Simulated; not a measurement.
# SiB₂H₆: single points with varied inputs, part 2 of 2

Gaussian basis; the settings change from run to run.

## 6. LC-wPBE/x2c-TZVPPall

Options: charge +1, multiplicity 2.

in.yaml

```yaml
crystal:
  periodic: [false, false, false]
  atoms:
    - {symbol: B, position_ang: [-0.980835, 0.471313, -1.175893]}
    - {symbol: Si, position_ang: [0.683947, 0.502563, -0.052620]}
    - {symbol: B, position_ang: [0.308783, -1.001149, 1.224984]}
    - {symbol: H, position_ang: [-1.054953, -0.228260, -2.142060]}
    - {symbol: H, position_ang: [-1.945659, 1.102578, -0.861426]}
    - {symbol: H, position_ang: [0.843599, 1.802600, 0.658905]}
    - {symbol: H, position_ang: [1.901181, 0.235107, -0.870624]}
    - {symbol: H, position_ang: [0.606705, -2.125899, 0.951953]}
    - {symbol: H, position_ang: [-0.274368, -0.805153, 2.249580]}
basis:
  gaussian: {orbitals: x2c-TZVPPall}
total_charge: 1
magnetization: {spin_polarized: true, initial_magnetization: 1}
hamiltonian: {xc: {name: LC-wPBE}}
output: {forces: true}
```

Launch:

```
dft run in.yaml --threads 2 --pin off --events-out ev --progress --plain --max-ram 4352MiB
```

Log, cut to the lines that bear on the results:

```text
Functional definition: LC-wPBE
  name "LC-wPBE"
  cite "Vydrov & Scuseria, J. Chem. Phys. 125, 234109 (2006) doi:10.1063/1.2409292"
  cite "Heyd & Scuseria, J. Chem. Phys. 120, 7274 (2004) doi:10.1063/1.1668634"
  cite "Ernzerhof & Perdew, J. Chem. Phys. 109, 3313 (1998) doi:10.1063/1.476928"
  cite "Perdew, Burke & Ernzerhof, Phys. Rev. Lett. 77, 3865 (1996) doi:10.1103/PhysRevLett.77.3865"
  parent pbe
[...]
996 factors; their error is unknown
379 factors; integrals over basis functions are off by at most 3.0e-5 eV
[...]
mean field -9329.35877675 eV, -342.8476113791 hartree, gradient 7.8e-6 eV, S^2 0.785950; 4 other end points of the search recorded, 0 dependent functions left out
[...]
reference -9329.35877676 eV, -342.8476113795 hartree; 15, 14 occupied and 173, 174 virtual orbitals, 996 factors
Total energy: -9329.35877676 eV, -342.8476113795 hartree
Relativity: scalar
Atom 0 at    -0.980835     0.471313    -1.175893 Å, force    -2.479770    -0.869725    -0.839147 eV/Å
Atom 1 at     0.683947     0.502563    -0.052620 Å, force     2.426699     1.830190    -0.180809 eV/Å
Atom 2 at     0.308783    -1.001149     1.224984 Å, force    -1.422543    -2.076141     1.128242 eV/Å
Atom 3 at    -1.054953    -0.228260    -2.142060 Å, force     0.741418     0.033203     0.149457 eV/Å
Atom 4 at    -1.945659     1.102578    -0.861426 Å, force     0.562035     0.305592     0.412335 eV/Å
Atom 5 at     0.843599     1.802600     0.658905 Å, force    -0.144348    -0.289157    -0.099958 eV/Å
Atom 6 at     1.901181     0.235107    -0.870624 Å, force    -0.306465    -0.049191     0.134604 eV/Å
Atom 7 at     0.606705    -2.125899     0.951953 Å, force     0.400864     0.421621    -0.484045 eV/Å
Atom 8 at    -0.274368    -0.805153     2.249580 Å, force     0.222110     0.693608    -0.220678 eV/Å
Dipole moment:    -0.153549    -0.115153     0.011747 e Å
```

It took 12 s on 2 threads of Arm Neoverse V1, shared host.

Largest force 3.045 eV/Å, ⟨S²⟩ 0.786.

## 7. rPW86-PBE/aug-cc-pVDZ

Set apart from the defaults: charge +1, multiplicity 2, rVV10 dispersion, relativity set to none.

Edit in.yaml of step 6 so:

```diff
@@ -13,6 +13,6 @@
 basis:
-  gaussian: {orbitals: x2c-TZVPPall}
+  gaussian: {orbitals: aug-cc-pVDZ}
 total_charge: 1
 magnetization: {spin_polarized: true, initial_magnetization: 1}
-hamiltonian: {xc: {name: LC-wPBE}}
+hamiltonian: {xc: {name: rPW86-PBE}, dispersion: rvv10, pseudopotentials: {relativity: none}}
 output: {forces: true}
```

The command is unchanged.

Log, cut to the lines that bear on the results:

```text
Functional definition: rPW86-PBE+rVV10
  name "rPW86-PBE+rVV10"
  cite "Murray, Lee & Langreth, J. Chem. Theory Comput. 5, 2754 (2009) doi:10.1021/ct900365q"
  cite "Perdew, Burke & Ernzerhof, Phys. Rev. Lett. 77, 3865 (1996) doi:10.1103/PhysRevLett.77.3865"
  cite "Vydrov & Van Voorhis, J. Chem. Phys. 133, 244103 (2010) doi:10.1063/1.3521275"
  cite "Sabatini, Gorni & de Gironcoli, Phys. Rev. B 87, 041108(R) (2013) doi:10.1103/PhysRevB.87.041108"
  parent "pbe"
[...]
1117 factors; their error is unknown
[...]
mean field -9324.71659266 eV, -342.6770142604 hartree, gradient 2.4e-5 eV, S^2 0.758129; 5 other end points of the search recorded, 0 dependent functions left out
[...]
reference -9324.71673645 eV, -342.6770195446 hartree; 15, 14 occupied and 112, 113 virtual orbitals, 1117 factors
Total energy: -9324.71673645 eV, -342.6770195446 hartree
Atom 0 at    -0.980835     0.471313    -1.175893 Å, force    -2.168458    -0.747923    -0.750524 eV/Å
Atom 1 at     0.683947     0.502563    -0.052620 Å, force     1.950537     1.476848    -0.142047 eV/Å
Atom 2 at     0.308783    -1.001149     1.224984 Å, force    -1.227998    -1.821344     0.999217 eV/Å
Atom 3 at    -1.054953    -0.228260    -2.142060 Å, force     0.726486    -0.213482    -0.175586 eV/Å
Atom 4 at    -1.945659     1.102578    -0.861426 Å, force     0.236584     0.522676     0.532997 eV/Å
Atom 5 at     0.843599     1.802600     0.658905 Å, force    -0.111244     0.121320     0.133991 eV/Å
Atom 6 at     1.901181     0.235107    -0.870624 Å, force     0.073396    -0.152043    -0.132427 eV/Å
Atom 7 at     0.606705    -2.125899     0.951953 Å, force     0.503118     0.041058    -0.590733 eV/Å
Atom 8 at    -0.274368    -0.805153     2.249580 Å, force     0.017579     0.772890     0.125113 eV/Å
Dipole moment:    -0.163810    -0.122994     0.012513 e Å
```

It took 20 s on 2 threads of Arm Neoverse V1, shared host; peak memory 0.42 GiB.

Largest force 2.451 eV/Å, ⟨S²⟩ 0.758.

## 8. SVWN5/6-31G*

Edit in.yaml of step 7 so:

```diff
@@ -13,6 +13,4 @@
 basis:
-  gaussian: {orbitals: aug-cc-pVDZ}
-total_charge: 1
-magnetization: {spin_polarized: true, initial_magnetization: 1}
-hamiltonian: {xc: {name: rPW86-PBE}, dispersion: rvv10, pseudopotentials: {relativity: none}}
+  gaussian: {orbitals: "6-31G*"}
+hamiltonian: {xc: {name: SVWN5}}
 output: {forces: true}
```

The command is unchanged.

Log, cut to the lines that bear on the results:

```text
Functional definition: SVWN5
  name "SVWN5"
  cite "Dirac, Proc. Camb. Phil. Soc. 26, 376 (1930) doi:10.1017/S0305004100016108"
  cite "Slater, Phys. Rev. 81, 385 (1951) doi:10.1103/PhysRev.81.385"
  cite "Vosko, Wilk & Nusair, Can. J. Phys. 58, 1200 (1980) doi:10.1139/p80-159"
[...]
760 factors; their error is unknown
[...]
mean field -9276.04884373 eV, -340.8885074753 hartree, gradient 2.3e-5 eV, S^2 0.000000; 0 other end points of the search recorded, 0 dependent functions left out
[...]
reference -9276.04887571 eV, -340.8885086508 hartree; 15, 15 occupied and 46, 46 virtual orbitals, 760 factors
Total energy: -9276.04887571 eV, -340.8885086508 hartree
Atom 0 at    -0.980835     0.471313    -1.175893 Å, force     0.351326    -0.015150     0.257013 eV/Å
Atom 1 at     0.683947     0.502563    -0.052620 Å, force    -0.354585    -0.263770     0.028388 eV/Å
Atom 2 at     0.308783    -1.001149     1.224984 Å, force     0.057976     0.320253    -0.289385 eV/Å
Atom 3 at    -1.054953    -0.228260    -2.142060 Å, force     0.015543    -0.175814    -0.227131 eV/Å
Atom 4 at    -1.945659     1.102578    -0.861426 Å, force    -0.213542     0.164997     0.102044 eV/Å
Atom 5 at     0.843599     1.802600     0.658905 Å, force     0.000920     0.218572     0.133629 eV/Å
Atom 6 at     1.901181     0.235107    -0.870624 Å, force     0.195440    -0.072539    -0.149347 eV/Å
Atom 7 at     0.606705    -2.125899     0.951953 Å, force     0.087043    -0.257618    -0.093970 eV/Å
Atom 8 at    -0.274368    -0.805153     2.249580 Å, force    -0.140120     0.081069     0.238759 eV/Å
Dipole moment:    -0.036960    -0.028040     0.002659 e Å
```

Wall time 0.6 s (2 threads of Arm Neoverse V1, shared host).

Largest force 0.443 eV/Å, dipole 0.22 D.

## 9. MP2/6-31++G**

Options: a grid of angular degree 47, correlated electrons set to all.

Edit in.yaml of step 8 so:

```diff
@@ -13,4 +13,4 @@
 basis:
-  gaussian: {orbitals: "6-31G*"}
-hamiltonian: {xc: {name: SVWN5}}
-output: {forces: true}
+  gaussian: {orbitals: "6-31++G**", final_grid: {core_spheres: 20, valence_spheres: 16, degree: 47}}
+hamiltonian: {xc: {name: HF}}
+correlation: {method: mp2, electrons: all}
```

Launched as before.

Log:

```text
Functional definition: HF
  name "HF"
  cite "Fock, Z. Phys. 61, 126 (1930) doi:10.1007/BF01340294"
  parent pbe
  exchange = exact_x
  correlation = 0
865 factors; integrals over basis functions are off by at most 1.1e-3 eV
mean field evaluation 1: about -9296.7964 eV, gradient 1.7e1 eV
mean field evaluation 2: about -9296.8030 eV, gradient 1.7e1 eV
mean field evaluation 4: about -9298.3576 eV, gradient 1.1e0 eV
mean field evaluation 8: about -9298.3694 eV, gradient 8.7e-5 eV
mean field -9298.36942815 eV, -341.7087738232 hartree, gradient 1.3e-6 eV, S^2 0.000000; 0 other end points of the search recorded, 0 dependent functions left out
reference -9298.36942815 eV, -341.7087738232 hartree; 15, 15 occupied and 82, 82 virtual orbitals, 865 factors
second order -7.75152703 eV of doubles, -0.00000000 eV of singles
Total energy: -9306.12095517 eV, -341.9936371872 hartree
```

Run time: 0.6 s. Hardware: 2 threads of Arm Neoverse V1, shared host.

## 10. wB97X/pcseg-2

Options: atoms shaken by 0.03 Å, the search for lower states set to light.

in.yaml

```yaml
crystal:
  periodic: [false, false, false]
  atoms:
    - {symbol: B, position_ang: [-0.987730, 0.437849, -1.183369]}
    - {symbol: Si, position_ang: [0.685957, 0.493691, -0.061497]}
    - {symbol: B, position_ang: [0.326071, -1.040205, 1.209608]}
    - {symbol: H, position_ang: [-1.057626, -0.219547, -2.086349]}
    - {symbol: H, position_ang: [-1.978895, 1.040039, -0.866495]}
    - {symbol: H, position_ang: [0.853004, 1.775365, 0.673090]}
    - {symbol: H, position_ang: [1.872373, 0.235172, -0.866126]}
    - {symbol: H, position_ang: [0.562700, -2.127186, 0.959631]}
    - {symbol: H, position_ang: [-0.262718, -0.768494, 2.282129]}
basis:
  gaussian: {orbitals: pcseg-2}
hamiltonian: {xc: {name: wB97X}}
scf: {lower_state_search: light}
```

The command is unchanged.

Log, cut to the lines that bear on the results:

```text
Functional definition: wB97X
  name "wB97X"
  cite "Chai & Head-Gordon, J. Chem. Phys. 128, 084106 (2008) doi:10.1063/1.2834918"
  cite "Becke, J. Chem. Phys. 107, 8554 (1997) doi:10.1063/1.475007"
[...]
  # The coefficients of nought are those of the uniform gas.
[...]
      + exact_x_lr(omega)
[...]
      + integral(e_c_pw_opposite_spin*poly(b97_u_opposite, 1, cos1, cos2, cos3, cos4))
926 factors; their error is unknown
259 factors; integrals over basis functions are off by at most 1.2e-5 eV
[...]
mean field -9325.86854783 eV, -342.7193478319 hartree, gradient 2.3e-5 eV, S^2 0.000000; 0 other end points of the search recorded, 0 dependent functions left out
reference -9325.86849577 eV, -342.7193459189 hartree; 15, 15 occupied and 163, 163 virtual orbitals, 926 factors
Total energy: -9325.86849577 eV, -342.7193459189 hartree
```

Wall time 6.5 s (2 threads of Arm Neoverse V1, shared host); peak memory 0.39 GiB.

## 11. The runs in one table

```csv
level,charge,multiplicity,geometry,functions,energy (eV),time
PBE-QIDH/def2-TZVP,0,1,relaxed,135,-9317.943,6.5 s
revPBE0/6-31++G**,0,1,shaken,97,-9323.649,1 s
BLYP/6-31G,0,1,relaxed,43,-9323.177,2.3 s
B97/6-31G*,0,3,relaxed,61,-9320.985,2.6 s
LC-wPBE/x2c-TZVPPall,1,2,relaxed,188,-9329.359,12 s
rPW86-PBE/aug-cc-pVDZ,1,2,relaxed,127,-9324.717,20 s
SVWN5/6-31G*,0,1,relaxed,61,-9276.049,0.6 s
MP2/6-31++G**,0,1,relaxed,97,-9306.121,0.6 s
wB97X/pcseg-2,0,1,shaken,178,-9325.868,6.5 s
```

## 12. Results

The summary covers parts 1 to 2.

| quantity | value |
| --- | --- |
| runs | 9 |
| quickest | SVWN5/6-31G*, 0.6 s |
| slowest | rPW86-PBE/aug-cc-pVDZ, 20 s |
| spread of total energies, same state and geometry | 47.1 eV |
| dipole, same state and geometry | 0.19 to 0.26 D |

What this shows: rPW86-PBE/aug-cc-pVDZ took 33 times as long as SVWN5/6-31G*. The jobs differ in tasks and options as well as level. The totals spread over 47 eV; they can't be compared across methods or bases. At the PBE0-D4/def2-TZVP geometry and in the same state, runs without warnings or point charges leave forces up to 0.44 eV/Å (SVWN5/6-31G*), against 2.9 eV/Å where the atoms were moved.
